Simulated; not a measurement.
In DFT-PBE with PAW potentials, LiBr in the rock salt structure (Fm-3m) relaxes to a = 5.511 Å. Li has 6 nearest neighbours from 2.76 Å (octahedral); Br has 6 nearest neighbours from 2.76 Å (octahedral). Against the elements it lies at -1.54 eV/atom, with no fitted shifts.

It is gapped at this level: 4.91 eV (smallest direct gap 4.92 eV). The valence maximum lies on the K–Γ line, 78 % of the way from K and the conduction minimum at Γ. The screened hybrid HSE06 puts the gap at 6.13 eV. Gap from PBE with spin–orbit coupling: 4.74 eV. Electrons at the band edge weigh 0.35 mₑ (isotropic). The hole mass is 0.49, 1.8, 10 mₑ (principal values).

The bulk modulus is 25.7 GPa. The relaxed-ion elastic constants in GPa are C11 = 42.1, C12 = 17.6, C44 = 19.2. The elastic constants imply a Debye temperature near 259 K. Perturbation theory gives ε∞ = 3.41. Letting the ions move raises it to ε0 = 17.7. Born charges are Li +1.24, Br -1.24 e. The phonon dispersion is stable (no imaginary branch). Without the LO–TO term the highest mode at Γ lies at 141 cm⁻¹. Bader charges are Li +0.90, Br -0.90 e.

Measured, for comparison: gap (eV) 7.60 [temperature not stated; as given in arXiv:2211.14644] against 4.91 (4.74 with spin–orbit coupling); HSE06 6.13; a (Å) 5.459 [0 K or low temperature; as given in Klaus Doll, Hermann Stoll, Physical review. B, Condensed matter (1998), arXiv:cond-mat/9801031] against 5.511; B₀ (GPa) 26.3 [0 K or low temperature; 4 K; as given in Klaus Doll, Hermann Stoll, Physical review. B, Condensed matter (1998), arXiv:cond-mat/9801031] against 25.7. The calculation is for a static lattice.

The PBE relaxation kept the symmetry of its start. The references are the lowest solids computed at this level, not always the standard phases. Spin–orbit coupling is left out wherever it is not named.

Potentials: the later of the program's two PAW sets.
